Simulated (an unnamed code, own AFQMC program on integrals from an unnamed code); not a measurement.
# BSiH₃ (singlet): AFQMC on the coupled-cluster ladder at scale of all distances = 0.889, cc-pVDZ, part 2 of 2

unnamed code, Gaussian basis, and an in-house AFQMC program on its integrals; all values are calculated; cc-pVDZ, frozen cores.

## (13) Phaseless AFQMC, CID trial on RHF (settings varied)

It reads the integrals that the CCSD(T) run on this determinant wrote.

The run is started by

```bash
$ afqmc ham --method phaseless --trial cid --walkers 160 --populations 1 --least-time 40 --time-step 0.005 --steps-per-block 25 --equilibration-blocks 80 --max-blocks 5 --target-error 0.00076 --factor-cut 1e-05 --seed 5141 --release-times 0.2,0.4 --release-step 0.05 --release-every 8 --taylor-order 4
```

What it wrote:

```text
orbitals 41  electrons 5 5  factors 317 of 444
reference energy -315.15548334 Eh
CCSD correlation -0.20656152 Eh in 12 cycles, weight of the determinant in the CISD state 0.8533
energy of the start -315.362038 Eh
 block  time / (1/Eh)  mean weight  energy / Eh
     1     0.125  1.0009  -315.359213
     2     0.250  0.9996  -315.358061
     3     0.375  0.9994  -315.357900
     4     0.500  0.9989  -315.358345
     5     0.625  0.9996  -315.358851
     6     0.750  0.9995  -315.359263
     7     0.875  1.0005  -315.360245
     8     1.000  0.9993  -315.360841
     9     1.125  1.0001  -315.361831
    10     1.250  0.9993  -315.362928
    11     1.375  0.9985  -315.363241
    13     1.625  1.0001  -315.364954
    15     1.875  0.9995  -315.365711
    17     2.125  1.0011  -315.368007
    19     2.375  0.9996  -315.366077
    21     2.625  0.9998  -315.369019
    23     2.875  0.9985  -315.368165
    25     3.125  0.9999  -315.369162
    27     3.375  1.0008  -315.369324
    29     3.625  1.0019  -315.367616
    31     3.875  0.9997  -315.366191
    33     4.125  1.0004  -315.364993
    35     4.375  0.9985  -315.363449
    37     4.625  1.0001  -315.364265
    39     4.875  0.9996  -315.363601
    41     5.125  0.9996  -315.364013
    43     5.375  1.0010  -315.364337
    45     5.625  1.0007  -315.366854
    47     5.875  1.0011  -315.365778
    49     6.125  1.0008  -315.365612
    51     6.375  1.0015  -315.365738
    53     6.625  0.9996  -315.365718
    55     6.875  0.9989  -315.364828
    57     7.125  0.9996  -315.366360
    59     7.375  0.9992  -315.366260
    61     7.625  1.0005  -315.367090
    63     7.875  1.0005  -315.371359
    65     8.125  0.9997  -315.369007
    67     8.375  0.9991  -315.367862
    69     8.625  0.9992  -315.366016
    71     8.875  0.9999  -315.367029
    73     9.125  1.0015  -315.369505
    75     9.375  0.9988  -315.366352
    77     9.625  1.0009  -315.366874
    79     9.875  1.0002  -315.367799
    81    10.125  0.9992  -315.367316
    83    10.375  1.0017  -315.367460
    85    10.625  0.9988  -315.366433
no energy: too few blocks
```

Hardware: 1 thread of Intel Xeon 6975P-C (Granite Rapids), shared host.

No energy. The run doesn't count as converged.

## (14) UHF

File in.yaml:

```yaml
crystal:
  periodic: [false, false, false]
  atoms:
    - {symbol: Si, position_ang: [-0.455333, -0.003936, 0.000384]}
    - {symbol: B, position_ang: [1.436895, 0.012421, -0.001212]}
    - {symbol: H, position_ang: [-0.918902, 1.238301, 0.002601]}
    - {symbol: H, position_ang: [-0.901821, -0.632507, 1.079088]}
    - {symbol: H, position_ang: [-0.903670, -0.629345, -1.079390]}
basis:
  gaussian: {orbitals: cc-pVDZ}
magnetization: {spin_polarized: true, initial_magnetization: 0}
hamiltonian: {xc: hf}
output: {orbitals: {seedname: orbitals}}
```

The run is started by

```bash
$ dft run in.yaml --threads 1 --pin off --events-out ev --progress --plain --max-ram 1382MiB
```

What it wrote (excerpt; [...] marks lines left out):

```text
Functional definition: HF
  name "HF"
  cite "Fock, Z. Phys. 61, 126 (1930) doi:10.1007/BF01340294"
  parent pbe
[...]
444 factors; integrals over basis functions are off by at most 9.5e-4 eV
[...]
mean field -8576.26538648 eV, -315.1719397517 hartree, gradient 5.2e-6 eV, S^2 0.735508; 7 other end points of the search recorded, 0 dependent functions left out
reference -8576.26538648 eV, -315.1719397517 hartree; 11, 11 occupied and 36, 36 virtual orbitals, 444 factors
Total energy: -8576.26538648 eV, -315.1719397517 hartree
```

It took 0.9 s on 1 thread of Intel Xeon 6975P-C (Granite Rapids), shared host.

From the report: ⟨S²⟩ of the determinant 0.736 (pure singlet: 0.00). The determinant is far from a pure spin state, so its energy mixes those of several spin states (harmless only where they are near-degenerate, as at dissociation).

## (15) CCSD(T) on UHF

in.yaml: that of step 14 with these lines changed.

```diff
@@ -11,3 +11,2 @@
 magnetization: {spin_polarized: true, initial_magnetization: 0}
-hamiltonian: {xc: hf}
-output: {orbitals: {seedname: orbitals}}
+correlation: {method: ccsd_t, electrons: outside_noble_gas, hamiltonian_folder: ham}
```

The command is unchanged.

What it wrote (excerpt; [...] marks lines left out):

```text
Functional definition: HF
  name "HF"
  cite "Fock, Z. Phys. 61, 126 (1930) doi:10.1007/BF01340294"
  parent pbe
[...]
444 factors; integrals over basis functions are off by at most 9.5e-4 eV
[...]
mean field -8576.26538659 eV, -315.1719397558 hartree, gradient 7.3e-10 eV, S^2 0.735508; 12 other end points of the search recorded, 0 dependent functions left out
determinant -8576.26538659 eV, -315.1719397558 hartree, with singles and doubles -8581.35725018 eV, -315.3590622914 hartree
determinant -8575.56677570 eV, -315.1462662791 hartree, with singles and doubles -8580.71187453 eV, -315.3353451734 hartree
determinant -8575.56664924 eV, -315.1462616317 hartree, with singles and doubles -8580.71171491 eV, -315.3353393075 hartree
determinant -8573.40068382 eV, -315.0666638706 hartree, with singles and doubles -8578.62326773 eV, -315.2585902894 hartree
determinant -8575.81758464 eV, -315.1554833377 hartree, with singles and doubles -8581.43681832 eV, -315.3619863663 hartree
6 core orbitals not correlated: weight in the atoms' cores, before any rotation towards them, 1.000 or more for the frozen orbitals, at most 0.000 for the correlated occupied ones
reference -8576.26538659 eV, -315.1719397558 hartree; 5, 5 occupied and 36, 36 virtual orbitals, 444 factors
second order -3.88962074 eV of doubles, -0.00000000 eV of singles
cycle   1  -5.09451487 eV  change   -2.7e-3 eV  update   9.6e-3
[...]
cycle  15  -5.16356609 eV  change   -1.1e-5 eV  update   8.8e-6
perturbative correction -0.13374761 eV, -0.0049151341 hartree
Total energy: -8581.56270030 eV, -315.3666124438 hartree
```

Run time: 3.2 s. Hardware: 1 thread of Intel Xeon 6975P-C (Granite Rapids), shared host.

From the report: ⟨S²⟩ of the determinant 0.736 (pure singlet: 0.00); correlation -5.2973 eV; T1 0.100; largest double amplitude 0.12. The determinant is far from a pure spin state, so its energy mixes those of several spin states (harmless only where they are near-degenerate, as at dissociation).

This run also writes the integrals to the folder ham.

## (16) CCSDT(Q) on UHF

in.yaml: that of step 15 with these lines changed.

```diff
@@ -11,2 +11,2 @@
 magnetization: {spin_polarized: true, initial_magnetization: 0}
-correlation: {method: ccsd_t, electrons: outside_noble_gas, hamiltonian_folder: ham}
+correlation: {method: ccsdt_q, electrons: outside_noble_gas}
```

Same command.

What it wrote (excerpt; [...] marks lines left out):

```text
Functional definition: HF
  name "HF"
  cite "Fock, Z. Phys. 61, 126 (1930) doi:10.1007/BF01340294"
  parent pbe
[...]
901 factors; integrals over basis functions are off by at most 1.8e-7 eV
[...]
mean field -8576.26544093 eV, -315.1719417527 hartree, gradient 2.5e-10 eV, S^2 0.735510; 15 other end points of the search recorded, 0 dependent functions left out
determinant -8576.26544093 eV, -315.1719417527 hartree, with singles and doubles -8581.35728895 eV, -315.3590637161 hartree
determinant -8575.56683465 eV, -315.1462684453 hartree, with singles and doubles -8580.71191760 eV, -315.3353467564 hartree
determinant -8575.56670783 eV, -315.1462637847 hartree, with singles and doubles -8580.71176291 eV, -315.3353410715 hartree
determinant -8573.40074625 eV, -315.0666661651 hartree, with singles and doubles -8578.62331652 eV, -315.2585920823 hartree
determinant -8575.81763612 eV, -315.1554852294 hartree, with singles and doubles -8581.43685600 eV, -315.3619877511 hartree
6 core orbitals not correlated: weight in the atoms' cores, before any rotation towards them, 1.000 or more for the frozen orbitals, at most 0.000 for the correlated occupied ones
reference -8576.26544093 eV, -315.1719417527 hartree; 5, 5 occupied and 36, 36 virtual orbitals, 901 factors
second order -3.88964019 eV of doubles, -0.00000000 eV of singles
cycle   1  -4.68369561 eV  change   -7.9e-1 eV  update   7.9e-2
[...]
cycle  33  -5.33940663 eV  change   -5.3e-7 eV  update   2.4e-7
perturbative correction -0.00935628 eV, -0.0003438369 hartree
Total energy: -8581.61420384 eV, -315.3685051640 hartree
```

Run time: 35 s. Hardware: 1 thread of Intel Xeon 6975P-C (Granite Rapids), shared host; peak memory 0.41 GiB.

From the report: ⟨S²⟩ of the determinant 0.736 (pure singlet: 0.00); correlation -5.3488 eV; T1 0.134; largest double amplitude 0.18. The determinant is far from a pure spin state, so its energy mixes those of several spin states (harmless only where they are near-degenerate, as at dissociation).

## (17) Phaseless AFQMC, CISD trial on UHF

It reads the integrals that the CCSD(T) run on this determinant wrote.

The run is started by

```bash
$ afqmc ham --method phaseless --trial cisd --walkers 60 --populations 1 --least-time 40 --time-step 0.005 --steps-per-block 50 --equilibration-blocks 28 --max-blocks 300 --target-error 0.00038 --factor-cut 1e-05 --start spin_pure --seed 8398 --release-times 0.24,0.51,0.99,1.62,2.4 --release-step 0.03 --release-every 4 --taylor-order 6
```

What it wrote:

```text
orbitals 41  electrons 5 5  factors 317 of 444
reference energy -315.17193976 Eh
CCSD correlation -0.18975668 Eh in 25 cycles, weight of the determinant in the CISD state 0.7014
energy of the start -315.316917 Eh
 block  time / (1/Eh)  mean weight  energy / Eh
     1     0.250  0.9992  -315.335887
     2     0.500  1.0015  -315.347077
     3     0.750  1.0014  -315.354822
     4     1.000  1.0004  -315.359431
     5     1.250  0.9994  -315.358578
     6     1.500  1.0008  -315.365791
     7     1.750  1.0016  -315.376693
     8     2.000  1.0001  -315.370496
     9     2.250  0.9990  -315.371777
    10     2.500  1.0001  -315.369033
    17     4.250  1.0012  -315.366224
    25     6.250  0.9994  -315.377871
    33     8.250  1.0011  -315.371347
    41    10.250  1.0015  -315.374154
    49    12.250  1.0005  -315.366132
    57    14.250  1.0017  -315.373266
    65    16.250  1.0001  -315.370269
    73    18.250  0.9974  -315.374799
    81    20.250  1.0006  -315.359647
    89    22.250  1.0025  -315.365095
    97    24.250  0.9974  -315.364752
   105    26.250  1.0002  -315.361808
   113    28.250  0.9992  -315.364507
   121    30.250  1.0006  -315.363089
   129    32.250  0.9995  -315.371585
   137    34.250  1.0023  -315.362467
   145    36.250  0.9975  -315.365704
   153    38.250  0.9996  -315.372795
   161    40.250  0.9995  -315.367290
   169    42.250  0.9994  -315.361944
   177    44.250  1.0001  -315.365786
   185    46.250  0.9999  -315.366111
   193    48.250  0.9995  -315.366611
   201    50.250  1.0014  -315.378108
   209    52.250  0.9996  -315.357884
   217    54.250  0.9900  -315.370574
   225    56.250  0.9994  -315.364279
   233    58.250  0.9992  -315.369116
   241    60.250  1.0030  -315.365649
   249    62.250  0.9998  -315.362688
   257    64.250  1.0010  -315.359469
   265    66.250  1.0010  -315.370333
   273    68.250  0.9994  -315.365067
   281    70.250  0.9993  -315.365706
   289    72.250  1.0014  -315.368545
   297    74.250  1.0023  -315.364555
   305    76.250  0.9997  -315.376898
   313    78.250  1.0035  -315.368665
   321    80.250  1.0027  -315.376911
blocks merged  error / Eh  count
     1  0.000306  300
     2  0.000378  150
     4  0.000461  75
     8  0.000582  37
    16  0.000694  18
    32  0.000833  9
released: time / (1/Eh)  energy / Eh  error  mean overlap
  0.24  -315.367790  0.000509  0.9963
  0.51  -315.367747  0.000450  1.0021
  0.99  -315.368478  0.000836  0.9960
  1.62  -315.368538  0.000704  1.0228
  2.40  -315.369162  0.001041  1.0284
energy -315.367597 +/- 0.000694 Eh
```

Energy -8581.5895 ± 0.0189 eV. Caveats: constraint bias not in the error; error above the target. The error still grows with block length (0.0158 to 0.0227 eV), so the bar may be too small.

## (18) Phaseless AFQMC, single-determinant trial on UHF

It reads the integrals that the CCSD(T) run on this determinant wrote.

The run is started by

```bash
$ afqmc ham --method phaseless --trial hf --walkers 120 --populations 1 --least-time 40 --time-step 0.005 --steps-per-block 20 --equilibration-blocks 112 --max-blocks 600 --target-error 0.00114 --factor-cut 1e-05 --start spin_pure --seed 3921 --taylor-order 6
```

What it wrote:

```text
orbitals 41  electrons 5 5  factors 317 of 444
reference energy -315.17193976 Eh
CCSD correlation -0.18975668 Eh in 25 cycles, weight of the determinant in the CISD state 0.7014
energy of the start -315.172048 Eh
 block  time / (1/Eh)  mean weight  energy / Eh
     1     0.100  1.0011  -315.206320
     2     0.200  1.0006  -315.234397
     3     0.300  1.0015  -315.252960
     4     0.400  1.0012  -315.274569
     5     0.500  1.0018  -315.286641
     6     0.600  1.0007  -315.293289
     7     0.700  1.0006  -315.299587
     8     0.800  1.0007  -315.314139
     9     0.900  1.0009  -315.316330
    10     1.000  0.9989  -315.320864
    15     1.500  0.9997  -315.357642
    29     2.900  0.9993  -315.366292
    43     4.300  1.0015  -315.370769
    57     5.700  1.0003  -315.362489
    71     7.100  1.0014  -315.345620
    85     8.500  1.0005  -315.373716
    99     9.900  1.0001  -315.354259
   113    11.300  1.0010  -315.358951
   127    12.700  0.9978  -315.364257
   141    14.100  1.0012  -315.368511
   155    15.500  1.0002  -315.370629
   169    16.900  1.0007  -315.383439
   183    18.300  1.0004  -315.359962
   197    19.700  1.0001  -315.376940
   211    21.100  0.9997  -315.370570
   225    22.500  0.9990  -315.373275
   239    23.900  0.9999  -315.360259
   253    25.300  1.0016  -315.373749
   267    26.700  0.9993  -315.374963
   281    28.100  0.9982  -315.363650
   295    29.500  0.9986  -315.364548
   309    30.900  1.0004  -315.359261
   323    32.300  1.0001  -315.368964
   337    33.700  1.0012  -315.366389
   351    35.100  1.0001  -315.362014
   365    36.500  0.9997  -315.367500
   379    37.900  0.9985  -315.362934
   393    39.300  0.9994  -315.360742
   407    40.700  1.0012  -315.355746
   421    42.100  1.0004  -315.345875
   435    43.500  1.0013  -315.375492
   449    44.900  0.9987  -315.373239
   463    46.300  0.9977  -315.374608
   477    47.700  1.0000  -315.373436
   491    49.100  1.0003  -315.362428
   505    50.500  1.0004  -315.359374
   519    51.900  1.0005  -315.377371
   533    53.300  1.0017  -315.361107
   547    54.700  1.0004  -315.354981
   561    56.100  0.9994  -315.368381
   575    57.500  1.0014  -315.367135
blocks merged  error / Eh  count
     1  0.000472  470
     2  0.000624  235
     4  0.000800  117
     8  0.000944  58
    16  0.001120  29
    32  0.001238  14
energy -315.366376 +/- 0.001120 Eh
```

Energy -8581.5563 ± 0.0305 eV. Caveats: constraint bias not in the error.

## (19) Free-projection AFQMC, CISD trial on UHF

It reads the integrals that the CCSD(T) run on this determinant wrote.

The run is started by

```bash
$ afqmc ham --method free --trial cisd --walkers 60 --time-step 0.03 --max-blocks 80 --target-error 0.00038 --factor-cut 1e-05 --seed 3497 --times 0,0.21,0.42,0.81,1.2,1.8,2.4,3 --taylor-order 8
```

What it wrote:

```text
orbitals 41  electrons 5 5  factors 317 of 444
reference energy -315.17193976 Eh
CCSD correlation -0.18975668 Eh in 25 cycles, weight of the determinant in the CISD state 0.7014
repeat  energy at the last time / Eh  error
    10  -315.368970  0.001479
    20  -315.368664  0.001011
    30  -315.367826  0.000916
    40  -315.367271  0.000920
    50  -315.367689  0.000785
    60  -315.368130  0.000758
    70  -315.368190  0.000684
    80  -315.368031  0.000600
time / (1/Eh)  energy / Eh  error  mean overlap
  0.00  -315.361369  0.000219  1.4253
  0.21  -315.363694  0.000271  1.4199
  0.42  -315.364975  0.000287  1.4284
  0.81  -315.366426  0.000297  1.4333
  1.20  -315.366378  0.000418  1.4599
  1.80  -315.367009  0.000489  1.4810
  2.40  -315.367436  0.000628  1.4902
  3.00  -315.368031  0.000600  1.5066
energy -315.368031 +/- 0.000600 Eh
```

Energy -8581.6013 ± 0.0163 eV. Caveats: remainder of the start not in the error; start is not spin pure; error above the target.

## (20) AFQMC on the ladder

On the RHF determinant, counted from CCSDT(Q) (a yardstick, not exact):

```csv
level,energy (eV),from CCSDT(Q) (kJ/mol),statistical error (kJ/mol)
HF,-8575.8176,+559.4,
MP2,-8580.1138,+144.9,
CCSD,-8581.4384,+17.1,
CCSD(T),-8581.5763,+3.7,
CCSDT(Q),-8581.6152,0.0,
"Phaseless AFQMC, CISD trial, step 0.005, 60 walkers",-8581.6026,+1.2,1.0
"Phaseless AFQMC, single-determinant trial, step 0.005, 120 walkers",-8581.8464,-22.3,5.0
"Free-projection AFQMC, CISD trial, step 0.03, 60 walkers",-8581.6170,-0.2,1.2
```

On the UHF determinant, counted from CCSDT(Q) (a yardstick, not exact):

```csv
level,energy (eV),from CCSDT(Q) (kJ/mol),statistical error (kJ/mol)
HF,-8576.2654,+516.1,
MP2,-8580.1550,+140.8,
CCSD,-8581.4290,+17.9,
CCSD(T),-8581.5627,+5.0,
CCSDT(Q),-8581.6142,0.0,
"Phaseless AFQMC, CISD trial, step 0.005, 60 walkers",-8581.5895,+2.4,1.8
"Phaseless AFQMC, single-determinant trial, step 0.005, 120 walkers",-8581.5563,+5.6,2.9
"Free-projection AFQMC, CISD trial, step 0.03, 60 walkers",-8581.6013,+1.2,1.6
```

The functionals' totals stand on their own zeros and serve differences with other points: PBE -8590.986 eV; r2SCAN -8595.325 eV; PBE0 -8592.176 eV; B3LYP -8597.398 eV; wB97M-V -8595.385 eV; B2PLYP -8592.194 eV.

## (21) Outcome

What follows sums up all 2 parts.

| quantity | value |
| --- | --- |
| CCSD(T) on RHF from CCSDT(Q) | +3.7 kJ/mol |
| Phaseless AFQMC, CISD trial on RHF from CCSDT(Q) | +1.2 ± 1.0 kJ/mol |
| Phaseless AFQMC, single-determinant trial on RHF from CCSDT(Q) | -22.3 ± 5.0 kJ/mol |
| Free-projection AFQMC, CISD trial on RHF from CCSDT(Q) | -0.2 ± 1.2 kJ/mol |
| CCSD(T) on UHF from CCSDT(Q) | +5.0 kJ/mol |
| Phaseless AFQMC, CISD trial on UHF from CCSDT(Q) | +2.4 ± 1.8 kJ/mol |
| Phaseless AFQMC, single-determinant trial on UHF from CCSDT(Q) | +5.6 ± 2.9 kJ/mol |
| Free-projection AFQMC, CISD trial on UHF from CCSDT(Q) | +1.2 ± 1.6 kJ/mol |

What this shows: On RHF the phaseless walk with the CISD trial lies +1.2 kJ/mol from CCSDT(Q), within three error bars. A single-determinant trial moves the result by -23.5 kJ/mol. Free projection has no constraint; at the last time it gives -0.2 ± 1.2 kJ/mol. On UHF the phaseless walk with the CISD trial lies +2.4 kJ/mol from CCSDT(Q), within three error bars. Free projection has no constraint; at the last time it gives +1.2 ± 1.6 kJ/mol, and from a start that isn't spin pure other spins can mix in. Error bars are statistical and leave out the constraint, the time step and what remains of the start.
